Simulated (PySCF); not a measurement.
CH3F, charge -1, doublet, at the geometry of the source list (a state made from the parent by changing its charge; the spin is typed, not shown lowest), with bond 4-1 at 1.6 times its length; BLYP/STO-3G (PySCF).

PySCF was given this input:
```python
from pyscf import gto, scf, dft

mol = gto.Mole()
mol.atom = '''
    C    -0.06860000    0.01030000    0.00720000
    F     1.27240000   -0.19110000   -0.13290000
    H    -0.32610000   -0.14440000    1.05580000
    H    -0.42428000    1.64662000   -0.48480000
    H    -0.58680000   -0.70780000   -0.62980000
'''
mol.basis = 'sto-3g'
mol.charge = -1
mol.spin = 1
mol.verbose = 4
mol.build()

mf = dft.UKS(mol)
mf.xc = 'blyp'
mf.diis = False
mf.max_cycle = 100
mf.kernel()
```

Write the output that PySCF gives for this input, abridged.


```
PySCF version 2.14.0

[INPUT] verbose = 4
[INPUT] num. atoms = 5
[INPUT] num. electrons = 19
[INPUT] charge = -1
[INPUT] spin (= nelec alpha-beta = 2S) = 1
[INPUT] symmetry False subgroup None
[INPUT] Mole.unit = angstrom
[INPUT] Symbol           X                Y                Z      unit          X                Y                Z       unit  Magmom
[...]
nuclear repulsion = 36.0099186011709
number of shells = 9
number of NR pGTOs = 39
number of NR cGTOs = 13
basis = sto-3g
ecp = {}

******** <class 'pyscf.dft.uks.UKS'> ********
method = UKS
initial guess = minao
damping factor = 0
level_shift factor = 0
DIIS disabled
SCF conv_tol = 1e-09
SCF conv_tol_grad = None
SCF max_cycles = 100
direct_scf = True
direct_scf_tol = 1e-13
number electrons alpha = 10  beta = 9
XC library pyscf.dft.libxc version 7.1.2
    S. Lehtola, C. Steigemann, M. J. T. Oliveira, and M. A. L. Marques,  SoftwareX 7, 1–5 (2018)
XC functionals = blyp
    A. D. Becke,  Phys. Rev. A 38, 3098 (1988)
    C. Lee, W. Yang, and R. G. Parr,  Phys. Rev. B 37, 785 (1988)
    B. Miehlich, A. Savin, H. Stoll, and H. Preuss,  Chem. Phys. Lett. 157, 200 (1989)
radial grids:
    Treutler-Ahlrichs [JCP 102, 346 (1995); DOI:10.1063/1.469408] (M4) radial grids

becke partition: Becke, JCP 88, 2547 (1988); DOI:10.1063/1.454033
pruning grids: <function nwchem_prune>
grids dens level: 3
symmetrized grids: False
atomic radii adjust function: <function treutler_atomic_radii_adjust>
small_rho_cutoff = 0
Set gradient conv threshold to 3.16228e-05
tot grids = 57808
init E= -137.594237192642

cycle= 1 E= -137.34057617947  delta_E= 0.254  |g|= 0.182  |ddm|= 1.96
cycle= 2 E= -137.358164274954  delta_E= -0.0176  |g|= 0.141  |ddm|= 0.649
cycle= 3 E= -137.360820155347  delta_E= -0.00266  |g|= 0.13  |ddm|= 0.474
cycle= 4 E= -137.355546280941  delta_E= 0.00527  |g|= 0.166  |ddm|= 0.449
cycle= 5 E= -137.35054059377  delta_E= 0.00501  |g|= 0.181  |ddm|= 0.489
cycle= 6 E= -137.334057543695  delta_E= 0.0165  |g|= 0.249  |ddm|= 0.581
cycle= 7 E= -137.317850930834  delta_E= 0.0162  |g|= 0.278  |ddm|= 0.711
cycle= 8 E= -137.274265107539  delta_E= 0.0436  |g|= 0.393  |ddm|= 0.897
cycle= 9 E= -137.237945921021  delta_E= 0.0363  |g|= 0.423  |ddm|= 1.11
cycle= 10 E= -137.133659789574  delta_E= 0.104  |g|= 0.609  |ddm|= 1.38
cycle= 11 E= -137.086210365634  delta_E= 0.0474  |g|= 0.594  |ddm|= 1.65
cycle= 12 E= -136.863330368204  delta_E= 0.223  |g|= 0.892  |ddm|= 1.98
[...]
cycle= 68 E= -126.901740280178  delta_E= 8.89  |g|= 2.89  |ddm|= 6.91
cycle= 69 E= -135.787211928588  delta_E= -8.89  |g|= 0.713  |ddm|= 6.91
cycle= 70 E= -126.901740280178  delta_E= 8.89  |g|= 2.89  |ddm|= 6.91
cycle= 71 E= -135.787211928588  delta_E= -8.89  |g|= 0.713  |ddm|= 6.91
cycle= 72 E= -126.901740280178  delta_E= 8.89  |g|= 2.89  |ddm|= 6.91
cycle= 73 E= -135.787211928588  delta_E= -8.89  |g|= 0.713  |ddm|= 6.91
cycle= 74 E= -126.901740280178  delta_E= 8.89  |g|= 2.89  |ddm|= 6.91
cycle= 75 E= -135.787211928588  delta_E= -8.89  |g|= 0.713  |ddm|= 6.91
cycle= 76 E= -126.901740280178  delta_E= 8.89  |g|= 2.89  |ddm|= 6.91
cycle= 77 E= -135.787211928588  delta_E= -8.89  |g|= 0.713  |ddm|= 6.91
cycle= 78 E= -126.901740280178  delta_E= 8.89  |g|= 2.89  |ddm|= 6.91
cycle= 79 E= -135.787211928588  delta_E= -8.89  |g|= 0.713  |ddm|= 6.91
cycle= 80 E= -126.901740280178  delta_E= 8.89  |g|= 2.89  |ddm|= 6.91
cycle= 81 E= -135.787211928588  delta_E= -8.89  |g|= 0.713  |ddm|= 6.91
cycle= 82 E= -126.901740280178  delta_E= 8.89  |g|= 2.89  |ddm|= 6.91
cycle= 83 E= -135.787211928588  delta_E= -8.89  |g|= 0.713  |ddm|= 6.91
cycle= 84 E= -126.901740280178  delta_E= 8.89  |g|= 2.89  |ddm|= 6.91
cycle= 85 E= -135.787211928588  delta_E= -8.89  |g|= 0.713  |ddm|= 6.91
cycle= 86 E= -126.901740280178  delta_E= 8.89  |g|= 2.89  |ddm|= 6.91
cycle= 87 E= -135.787211928588  delta_E= -8.89  |g|= 0.713  |ddm|= 6.91
cycle= 88 E= -126.901740280178  delta_E= 8.89  |g|= 2.89  |ddm|= 6.91
cycle= 89 E= -135.787211928588  delta_E= -8.89  |g|= 0.713  |ddm|= 6.91
cycle= 90 E= -126.901740280178  delta_E= 8.89  |g|= 2.89  |ddm|= 6.91
cycle= 91 E= -135.787211928588  delta_E= -8.89  |g|= 0.713  |ddm|= 6.91
cycle= 92 E= -126.901740280178  delta_E= 8.89  |g|= 2.89  |ddm|= 6.91
cycle= 93 E= -135.787211928588  delta_E= -8.89  |g|= 0.713  |ddm|= 6.91
cycle= 94 E= -126.901740280178  delta_E= 8.89  |g|= 2.89  |ddm|= 6.91
cycle= 95 E= -135.787211928588  delta_E= -8.89  |g|= 0.713  |ddm|= 6.91
cycle= 96 E= -126.901740280178  delta_E= 8.89  |g|= 2.89  |ddm|= 6.91
cycle= 97 E= -135.787211928588  delta_E= -8.89  |g|= 0.713  |ddm|= 6.91
cycle= 98 E= -126.901740280178  delta_E= 8.89  |g|= 2.89  |ddm|= 6.91
cycle= 99 E= -135.787211928588  delta_E= -8.89  |g|= 0.713  |ddm|= 6.91
cycle= 100 E= -126.901740280178  delta_E= 8.89  |g|= 2.89  |ddm|= 6.91
SCF not converged.
SCF energy = -126.901740280178 after 100 cycles  <S^2> = 0.75177967  2S+1 = 2.0017789
```

The run did not converge; its last values are not results.
